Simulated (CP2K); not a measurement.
**ClF (chlorine monofluoride) at PM6**

Aim: the energy change on altering one bond length of ClF (chlorine monofluoride) at PM6, from 2 runs. 

Program for the calculation: CP2K 2026.2.

10 further runs of the same task are left out: 5 that didn't finish, 5 set aside as unsound or not needed.

**Measured values to compare with.**

NIST CCCBDB quotes, for the gas: dipole moment 0.88 D.

The runs below are set against these values where they give the same quantity.

### 1 The structure to begin with

ClF: 2 atoms, total charge 0, spin state singlet. SMILES: `FCl`. The shape is that of a PBE0-D4/def2-TZVP optimisation.

Bond lengths: F1–Cl2 1.620 Å.

### 2 A single-point energy at PM6

Contents of molecule.pdb:

```
HETATM    1 F    MOL A   1       0.000   0.000   0.031  1.00  0.00           F
HETATM    2 Cl   MOL A   1       0.000   0.000   1.651  1.00  0.00          CL
END
```

Contents of gas.inp:

```
&FORCE_EVAL
 METHOD Quickstep
 &DFT
  &QS
   METHOD PM6
   EPS_DEFAULT 1.0E-10
   &SE
    &COULOMB
     CUTOFF [angstrom] 50
     RC_RANGE [angstrom] 0
    &END
    &EXCHANGE
     CUTOFF [angstrom] 50
     RC_RANGE [angstrom] 0
    &END
   &END
  &END
  &POISSON
   PERIODIC NONE
   POISSON_SOLVER ANALYTIC
  &END
  &SCF
   SCF_GUESS ATOMIC
   EPS_SCF 1.0E-06
   MAX_SCF 50
   &OT
    MINIMIZER DIIS
    PRECONDITIONER FULL_ALL
   &END
   &OUTER_SCF
    EPS_SCF 1.0E-06
    MAX_SCF 10
   &END
  &END
  &PRINT
   &MOMENTS
    PERIODIC F
    REFERENCE COM
    MAX_MOMENT 1
   &END
   &MO_CUBES
    NLUMO 3
    NHOMO -1
    WRITE_CUBE F
   &END
   &HIRSHFELD OFF
   &END
  &END
 &END
 &SUBSYS
  &CELL
   ABC 16 16 17.6
   PERIODIC NONE
  &END
  &TOPOLOGY
   COORD_FILE_NAME molecule.pdb
   COORD_FILE_FORMAT PDB
   CONN_FILE_FORMAT OFF
   &CENTER_COORDINATES
   &END
  &END
 &END
&END
&GLOBAL
 PROJECT_NAME gas
 RUN_TYPE ENERGY
 PRINT_LEVEL MEDIUM
&END
```

Started as:

```sh
$ OMP_NUM_THREADS=1 cp2k.psmp -i gas.inp > gas.out 2>&1
```

Output:

```text
CP2K| version string:                                       CP2K version 2026.2
[...]
 GLOBAL| Method name                                                        CP2K
[...]
 GLOBAL| Run type                                                         ENERGY
[...]
                             - Atoms:                                          2
[...]
                             - Spherical basis functions:                     13
[...]
 Number of electrons:                                                         14
[...]
     1 OT DIIS     0.15E+00    0.0     0.29106683       -25.6784473603 -2.57E+01
[...]
    16 OT DIIS     0.15E+00    0.0     0.00000029       -26.6015574632 -9.16E-11
  *** SCF run converged in    16 steps ***
  Core-core repulsion energy [eV]:                            353.84395628707529
  Core Hamiltonian energy [eV]:                             -1180.05140832969323
  Two-electron integral energy [eV]:                          204.68452146114686
  Electronic energy [eV]:                                   -1077.70914759911966
  Total energy [eV]:                                         -723.86519131204443
  Atomic reference energy [eV]:                               723.14323314647947
  Heat of formation [kcal/mol]:                               -16.64875212871762
[...]
 SE_DIPOLE| Moment [Debye]          0.00000002       0.00000011       0.07288916
 SE_DIPOLE| Derivative [a.u.]       0.00000000       0.00000000       0.00000000
 *** WARNING in qs_scf_post_se.F:140 :: Printing of MO cube files not ***
 *** implemented for Semi-Empirical method.                           ***
 ENERGY| Total FORCE_EVAL ( QS ) energy [hartree]            -26.601557463151096
[...]
```

Wall time 0.38 s (1 thread of Arm Neoverse V1, shared host).

### 3 The distorted shape, same level

Contents of molecule.pdb:

```
HETATM    1 F    MOL A   1       0.000   0.000  -0.455  1.00  0.00           F
HETATM    2 Cl   MOL A   1       0.000   0.000   1.651  1.00  0.00          CL
END
```

Contents of gas.inp:

```
&GLOBAL
  PROJECT gas
  RUN_TYPE ENERGY
  PRINT_LEVEL MEDIUM
&END GLOBAL

&FORCE_EVAL
  METHOD QS
  &DFT
    CHARGE 0
    MULTIPLICITY 1
    # Quickstep
    &QS
      METHOD PM6
      EPS_DEFAULT 1.0E-10
      &SE
        &COULOMB
          CUTOFF [angstrom] 50
          RC_RANGE [angstrom] 0
        &END COULOMB
        &EXCHANGE
          CUTOFF [angstrom] 50
          RC_RANGE [angstrom] 0
        &END EXCHANGE
      &END SE
    &END QS
    &POISSON
      PERIODIC NONE
      POISSON_SOLVER ANALYTIC
    &END POISSON
    # self-consistent field
    &SCF
      SCF_GUESS ATOMIC
      EPS_SCF 1.0E-06
      MAX_SCF 50
      &OT ON
        MINIMIZER DIIS
        PRECONDITIONER FULL_ALL
      &END OT
      &OUTER_SCF
        EPS_SCF 1.0E-06
        MAX_SCF 10
      &END OUTER_SCF
    &END SCF
    &PRINT
      &MOMENTS
        PERIODIC F
        REFERENCE COM
        MAX_MOMENT 1
      &END MOMENTS
      &MO_CUBES
        NLUMO 3
        NHOMO -1
        WRITE_CUBE F
      &END MO_CUBES
      &HIRSHFELD OFF
      &END HIRSHFELD
    &END PRINT
  &END DFT
  &SUBSYS
    &CELL
      ABC [angstrom] 16 16 18.1
      PERIODIC NONE
    &END CELL
    &TOPOLOGY
      COORD_FILE_NAME molecule.pdb
      COORD_FILE_FORMAT PDB
      CONN_FILE_FORMAT OFF
      &CENTER_COORDINATES
      &END CENTER_COORDINATES
    &END TOPOLOGY
  &END SUBSYS
&END FORCE_EVAL
```

Started as:

```sh
$ OMP_NUM_THREADS=1 cp2k.psmp -i gas.inp -o gas.out
```

Output:

```text
CP2K| version string:                                       CP2K version 2026.2
[...]
 GLOBAL| Method name                                                        CP2K
[...]
 GLOBAL| Run type                                                         ENERGY
[...]
                             - Atoms:                                          2
[...]
                             - Spherical basis functions:                     13
[...]
 Number of electrons:                                                         14
[...]
     1 OT DIIS     0.15E+00    0.0     0.26208740       -25.8438293904 -2.58E+01
[...]
    22 OT DIIS     0.15E+00    0.0     0.00000031       -26.5357446359 -2.15E-11
  *** SCF run converged in    22 steps ***
  Core-core repulsion energy [eV]:                            291.02676681578987
  Core Hamiltonian energy [eV]:                             -1169.28454567152653
  Two-electron integral energy [eV]:                          312.36689129665700
  Electronic energy [eV]:                                   -1013.10110002319800
  Total energy [eV]:                                         -722.07433320740836
  Atomic reference energy [eV]:                               723.14323314647947
  Heat of formation [kcal/mol]:                                24.64942012543281
[...]
 SE_DIPOLE| Moment [Debye]          0.00000077      -0.00000008       0.90019543
 SE_DIPOLE| Derivative [a.u.]       0.00000000       0.00000000       0.00000000
 *** WARNING in qs_scf_post_se.F:140 :: Printing of MO cube files not ***
 *** implemented for Semi-Empirical method.                           ***
 ENERGY| Total FORCE_EVAL ( QS ) energy [hartree]            -26.535744635913918
[...]
```

It took 0.42 s on 1 thread of Arm Neoverse V1, shared host.

### 4 Results

At PM6:

| quantity | value |
| --- | --- |
| first shape: total energy | -26.60156 Eh |
| first shape: dipole moment | 0.07 D |
| first shape: heat of formation | -16.6 kcal/mol |
| distorted shape: total energy | -26.53574 Eh |
| distorted shape: dipole moment | 0.90 D |
| distorted shape: heat of formation | 24.6 kcal/mol |
| energy change with the F1–Cl2 bond stretched from 1.620 to 2.106 Å | 1.791 eV |

In words: With the F1–Cl2 bond stretched from 1.620 to 2.106 Å the energy rises by 1.79 eV (173 kJ/mol). The first shape isn't relaxed at this level, so the change isn't measured from a minimum. Experiment gives 0.88 D for the dipole moment (NIST CCCBDB), so the computed value is 0.81 D (92 %) too low.
